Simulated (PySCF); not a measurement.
**HNO3 (peroxynitrous acid) at B2PLYP/aug-cc-pVDZ**

Aim: the vertical singlet–triplet gap of HNO3 (peroxynitrous acid) at B2PLYP/aug-cc-pVDZ, from 2 runs. Input form: a Python script.

The results are computed with PySCF 2.14.0.

### Step 1. The system as given

The species is HNO3 (5 atoms), meant as a singlet with charge 0. SMILES: `O=NOO`. The shape is that of a GFN2-xTB optimisation. This is one conformer, not always the lowest.

Bond lengths: O1–N2 1.201 Å, N2–O3 1.273 Å, O3–O4 1.436 Å, O4–H5 0.984 Å. Angles: O1–N2–O3 119.9°, N2–O3–O4 119.3°, O3–O4–H5 102.4°.

### Step 2. The energy at B2PLYP/aug-cc-pVDZ

File calc.py:

```python
# peroxynitrous acid
from pyscf import gto, dft, mp

system = gto.M(
    atom='''
O    0.065910  -0.913420   1.047340
N   -0.887330  -0.616080   0.379900
O   -0.768700   0.249290  -0.545570
O    0.510450   0.860430  -0.776300
H    1.079670   0.419780  -0.105350
''',
    basis='aug-cc-pvdz',
    max_memory=1860,
    charge=0,
    spin=0,
    verbose=4,
)

myscf = dft.RKS(system, xc='0.53*HF + 0.47*B88, 0.73*LYP')
myscf.grids.level = 4
myscf.conv_tol = 1e-10
myscf.kernel()
if not myscf.converged:
    myscf = myscf.newton().run(myscf.mo_coeff, myscf.mo_occ)

pt = mp.MP2(myscf, frozen=4).run()
energy = myscf.e_tot + 0.27 * pt.e_corr
print('PT2 part  %.8f' % (0.27 * pt.e_corr))
print('E(%s) = %.9f' % ('B2PLYP', energy))
```

Launch:

```
$ OMP_NUM_THREADS=1 python calc.py
```

Output:

```text
PySCF version 2.14.0

[INPUT] num. atoms = 5
[INPUT] num. electrons = 32
[INPUT] charge = 0
[INPUT] spin (= nelec alpha-beta = 2S) = 0
[INPUT] symmetry False subgroup None
[INPUT] Mole.unit = angstrom
[INPUT] Symbol           X                Y                Z      unit          X                Y                Z       unit  Magmom
[INPUT]  1 O      0.065910000000  -0.913420000000   1.047340000000 AA    0.124551848870  -1.726113636700   1.979185759302 Bohr   0.0
[INPUT]  2 N     -0.887330000000  -0.616080000000   0.379900000000 AA   -1.676810682110  -1.164222470822   0.717906954722 Bohr   0.0
[INPUT]  3 O     -0.768700000000   0.249290000000  -0.545570000000 AA   -1.452632471953   0.471089825593  -1.030977881779 Bohr   0.0
[INPUT]  4 O      0.510450000000   0.860430000000  -0.776300000000 AA    0.964610700284   1.625977049360  -1.466994390500 Bohr   0.0
[INPUT]  5 H      1.079670000000   0.419780000000  -0.105350000000 AA    2.040280604909   0.793269232570  -0.199082647223 Bohr   0.0

nuclear repulsion = 123.36913817841
number of shells = 37
number of NR pGTOs = 151
number of NR cGTOs = 101
basis = aug-cc-pvdz
ecp = {}

******** <class 'pyscf.dft.rks.RKS'> ********
method = RKS
initial guess = minao
damping factor = 0
level_shift factor = 0
DIIS = <class 'pyscf.scf.diis.CDIIS'>
diis_start_cycle = 1
diis_space = 8
diis_damp = 0
SCF conv_tol = 1e-10
SCF conv_tol_grad = None
SCF max_cycles = 50
direct_scf = True
direct_scf_tol = 1e-13
XC library pyscf.dft.libxc version 7.0.0
    S. Lehtola, C. Steigemann, M. J.T. Oliveira, and M. A.L. Marques.,  SoftwareX 7, 1–5 (2018)
XC functionals = 0.53*HF + 0.47*B88, 0.73*LYP
    A. D. Becke.,  Phys. Rev. A 38, 3098 (1988)
    C. Lee, W. Yang, and R. G. Parr.,  Phys. Rev. B 37, 785 (1988)
    B. Miehlich, A. Savin, H. Stoll, and H. Preuss.,  Chem. Phys. Lett. 157, 200 (1989)
radial grids:
    Treutler-Ahlrichs [JCP 102, 346 (1995); DOI:10.1063/1.469408] (M4) radial grids

becke partition: Becke, JCP 88, 2547 (1988); DOI:10.1063/1.454033
pruning grids: <function nwchem_prune>
grids dens level: 4
symmetrized grids: False
atomic radii adjust function: <function treutler_atomic_radii_adjust>
small_rho_cutoff = 0
Set gradient conv threshold to 1e-05
Initial guess from minao.
tot grids = 128368
init E= -281.051965063089
  HOMO = -0.29490853861978  LUMO = -0.0684520700234383  gap/eV = 6.16219
cycle= 1 E= -280.244142541671  delta_E= 0.808  |g|= 0.884  |ddm|= 2.58
  HOMO = -0.368927532549631  LUMO = -0.115777585528202  gap/eV = 6.88856
cycle= 2 E= -280.023684884448  delta_E= 0.22  |g|= 1.45  |ddm|= 1.44
  HOMO = -0.402588751552361  LUMO = -0.05133704283325  gap/eV = 9.55805
cycle= 3 E= -280.393937259967  delta_E= -0.37  |g|= 0.16  |ddm|= 0.933
  HOMO = -0.379293772094174  LUMO = -0.0267488338178277  gap/eV = 9.59324
cycle= 4 E= -280.397583053673  delta_E= -0.00365  |g|= 0.101  |ddm|= 0.175
  HOMO = -0.385891179892659  LUMO = -0.0281124901515293  gap/eV = 9.73565
cycle= 5 E= -280.399562212701  delta_E= -0.00198  |g|= 0.0163  |ddm|= 0.0804
  HOMO = -0.387953507257514  LUMO = -0.0280900937105937  gap/eV = 9.79238
cycle= 6 E= -280.399660673259  delta_E= -9.85e-05  |g|= 0.0052  |ddm|= 0.0227
  HOMO = -0.387692495732397  LUMO = -0.0272842569554337  gap/eV = 9.80721
cycle= 7 E= -280.399675569984  delta_E= -1.49e-05  |g|= 0.00214  |ddm|= 0.0119
  HOMO = -0.387964576963607  LUMO = -0.0274559744622964  gap/eV = 9.80994
cycle= 8 E= -280.399677399161  delta_E= -1.83e-06  |g|= 0.000991  |ddm|= 0.00427
  HOMO = -0.388068955704971  LUMO = -0.0275247877983871  gap/eV = 9.81091
cycle= 9 E= -280.399677610983  delta_E= -2.12e-07  |g|= 0.000318  |ddm|= 0.000981
  HOMO = -0.388037618932611  LUMO = -0.0274690530220205  gap/eV = 9.81157
cycle= 10 E= -280.399677643682  delta_E= -3.27e-08  |g|= 7.21e-05  |ddm|= 0.000502
  HOMO = -0.388046524263469  LUMO = -0.027475862752171  gap/eV = 9.81163
cycle= 11 E= -280.399677645264  delta_E= -1.58e-09  |g|= 1.41e-05  |ddm|= 0.000105
  HOMO = -0.388047719440869  LUMO = -0.0274777690561789  gap/eV = 9.81161
cycle= 12 E= -280.399677645332  delta_E= -6.86e-11  |g|= 1.19e-05  |ddm|= 2.19e-05
  HOMO = -0.388048225915149  LUMO = -0.0274775116573247  gap/eV = 9.81163
cycle= 13 E= -280.399677645367  delta_E= -3.5e-11  |g|= 1.75e-06  |ddm|= 1.64e-05
  HOMO = -0.388048316379523  LUMO = -0.0274776860835777  gap/eV = 9.81163
Extra cycle  E= -280.399677645366  delta_E= 9.66e-13  |g|= 2.27e-06  |ddm|= 2.83e-06
converged SCF energy = -280.399677645366

******** <class 'pyscf.mp.mp2.RMP2'> ********
nocc = 12, nmo = 97
frozen orbitals 4
E(RMP2) = -281.381931545586  E_corr = -0.982253900219676
E(SCS-RMP2) = -281.341899185325  E_corr = -0.942221539958998
E_corr(same-spin) = -0.272865161889938
E_corr(oppo-spin) = -0.709388738329738
PT2 part  -0.26520855
E(B2PLYP) = -280.664886198
```

Wall time 14 s (1 thread of Arm Neoverse V1, shared host); peak memory 0.5 GiB.

### Step 3. The triplet, same level

File input.py:

```python
from pyscf import gto, dft, mp

mol = gto.M(
    atom='''
O      0.065910    -0.913420     1.047340
N     -0.887330    -0.616080     0.379900
O     -0.768700     0.249290    -0.545570
O      0.510450     0.860430    -0.776300
H      1.079670     0.419780    -0.105350
''',
    verbose=4,
    spin=2,
    max_memory=1860,
    charge=0,
    basis='aug-cc-pvdz',
)

calc0 = dft.UKS(mol, xc='0.53*HF + 0.47*B88, 0.73*LYP')
calc0.conv_tol = 1e-10
calc0.grids.level = 4
calc0.kernel()
if not calc0.converged:
    calc0 = calc0.newton().run(calc0.mo_coeff, calc0.mo_occ)

pt = mp.MP2(calc0, frozen=4).run()
e_final = calc0.e_tot + 0.27 * pt.e_corr
print('PT2 part  %.8f' % (0.27 * pt.e_corr))
print('Final energy', e_final)
```

Launch:

```
$ OMP_NUM_THREADS=1 python input.py
```

Output:

```text
PySCF version 2.14.0

[INPUT] num. atoms = 5
[INPUT] num. electrons = 32
[INPUT] charge = 0
[INPUT] spin (= nelec alpha-beta = 2S) = 2
[INPUT] symmetry False subgroup None
[INPUT] Mole.unit = angstrom
[INPUT] Symbol           X                Y                Z      unit          X                Y                Z       unit  Magmom
[INPUT]  1 O      0.065910000000  -0.913420000000   1.047340000000 AA    0.124551848870  -1.726113636700   1.979185759302 Bohr   0.0
[INPUT]  2 N     -0.887330000000  -0.616080000000   0.379900000000 AA   -1.676810682110  -1.164222470822   0.717906954722 Bohr   0.0
[INPUT]  3 O     -0.768700000000   0.249290000000  -0.545570000000 AA   -1.452632471953   0.471089825593  -1.030977881779 Bohr   0.0
[INPUT]  4 O      0.510450000000   0.860430000000  -0.776300000000 AA    0.964610700284   1.625977049360  -1.466994390500 Bohr   0.0
[INPUT]  5 H      1.079670000000   0.419780000000  -0.105350000000 AA    2.040280604909   0.793269232570  -0.199082647223 Bohr   0.0

nuclear repulsion = 123.36913817841
number of shells = 37
number of NR pGTOs = 151
number of NR cGTOs = 101
basis = aug-cc-pvdz
ecp = {}

******** <class 'pyscf.dft.uks.UKS'> ********
method = UKS
initial guess = minao
damping factor = 0
level_shift factor = 0
DIIS = <class 'pyscf.scf.diis.CDIIS'>
diis_start_cycle = 1
diis_space = 8
diis_damp = 0
SCF conv_tol = 1e-10
SCF conv_tol_grad = None
SCF max_cycles = 50
direct_scf = True
direct_scf_tol = 1e-13
number electrons alpha = 17  beta = 15
XC library pyscf.dft.libxc version 7.0.0
    S. Lehtola, C. Steigemann, M. J.T. Oliveira, and M. A.L. Marques.,  SoftwareX 7, 1–5 (2018)
XC functionals = 0.53*HF + 0.47*B88, 0.73*LYP
[... 18 lines left out ...]
[... the frontier-level lines of each cycle are left out ...]
[... 45 lines left out ...]
cycle= 12 E= -280.30352221834  delta_E= -2.64e-07  |g|= 0.000153  |ddm|= 0.0011
cycle= 13 E= -280.303522277103  delta_E= -5.88e-08  |g|= 0.000111  |ddm|= 0.000649
cycle= 14 E= -280.303522299029  delta_E= -2.19e-08  |g|= 6.46e-05  |ddm|= 0.000342
cycle= 15 E= -280.303522309348  delta_E= -1.03e-08  |g|= 2.7e-05  |ddm|= 0.000268
cycle= 16 E= -280.303522311469  delta_E= -2.12e-09  |g|= 9.85e-06  |ddm|= 0.000112
cycle= 17 E= -280.303522311621  delta_E= -1.52e-10  |g|= 5.78e-06  |ddm|= 2.58e-05
cycle= 18 E= -280.303522311677  delta_E= -5.62e-11  |g|= 3.18e-06  |ddm|= 1.35e-05
Extra cycle  E= -280.303522311684  delta_E= -7.33e-12  |g|= 3.41e-06  |ddm|= 5.36e-06
converged SCF energy = -280.303522311684  <S^2> = 2.0181405  2S+1 = 3.0120694

******** <class 'pyscf.mp.ump2.UMP2'> ********
nocc = (np.int64(13), np.int64(11)), nmo = (97, 97)
frozen orbitals 4
E(UMP2) = -281.198981052125  E_corr = -0.895458740440739
E(SCS-UMP2) = -281.158852494417  E_corr = -0.855330182732727
E_corr(same-spin) = -0.252946506687877
E_corr(oppo-spin) = -0.642512233752862
PT2 part  -0.24177386
Final energy -280.54529617160335
```

Wall time 33 s (1 thread of Arm Neoverse V1, shared host); peak memory 0.51 GiB.

### Step 4. What came out

Level: B2PLYP/aug-cc-pVDZ, 4 core orbitals frozen.

```
                                                         quantity          value
                                            singlet: total energy  -280.66489 Eh
                                singlet: dipole moment (SCF part)         0.86 D
                       singlet: HOMO energy (SCF part's orbitals)      -10.56 eV
                       singlet: LUMO energy (SCF part's orbitals)       -0.75 eV
                     singlet: HOMO–LUMO gap (SCF part's orbitals)        9.81 eV
                                            triplet: total energy  -280.54530 Eh
                                triplet: dipole moment (SCF part)         1.15 D
triplet: HOMO energy (SCF part's orbitals) (highest over α and β)       -7.71 eV
 triplet: LUMO energy (SCF part's orbitals) (lowest over α and β)       -3.43 eV
                                                    triplet: ⟨S²⟩          2.018
                 vertical energy of the triplet above the singlet       3.254 eV
```

In words: At this shape the triplet lies 3.25 eV (314 kJ/mol) above the singlet. Mulliken charges (triplet) run from -0.40 on O1 to +0.58 on N2; in a basis this large or diffuse they mean little.
